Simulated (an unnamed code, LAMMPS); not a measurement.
**Bulk modulus of wurtzite GaN: levels of theory against measurement**

Reference value: 210 GPa (measured, temperature not stated, no zero-point or thermal correction, our sources range from 187 to 237; as tabulated in Toher et al. (2017), arXiv:1611.05714).

What do ionic model zapol1997, LDA, PBE, RPBE, PBE-D3(BJ), PBEsol-D3(BJ), rVV10, r²SCAN-D4, r²SCAN+rVV10 give, and how far is each from the reference?


| level (code) | value (GPa) | cell (Å³/atom) | difference (%) |
|---|---|---|---|
| ionic model zapol1997 (shell model, LAMMPS) | 228 | 11.63 | +8.6 |
| LDA (unnamed code) | 203 | 11.05 | -3.3 |
| PBE (unnamed code) | 172 | 11.76 | -18.1 |
| RPBE (unnamed code) | 161 | 12.04 | -23 |
| PBE-D3(BJ) (unnamed code) | 181 | 11.52 | -13.8 |
| PBEsol-D3(BJ) (unnamed code) | 197 | 11.18 | -6.2 |
| rVV10 (unnamed code) | 168 | 11.93 | -20 |
| r²SCAN-D4 (unnamed code) | 201 | 11.26 | -4.3 |
| r²SCAN+rVV10 (unnamed code) | 200 | 11.30 | -4.8 |

The levels aren't ranked against this reference (sources at odds).

The reference isn't brought to a static lattice, while the calculations are for one, so the differences are not the levels' errors alone. A static lattice is as a rule stiffer than a warm one, by over a tenth in soft solids.  Each level is taken at its own relaxed cell. Cutoffs differ between the levels. The unnamed code's density-functional and Hartree–Fock values are scalar-relativistic unless marked +SOC, with PAW data made under PBE.

Empirical potentials (ionic model zapol1997) are fitted to chosen data: where that held the value shown, agreement is built in, and what lay outside the fit can be far off.

Differences are worked out from the printed values.

The unnamed code is a quantum-chemistry and plane-wave program.
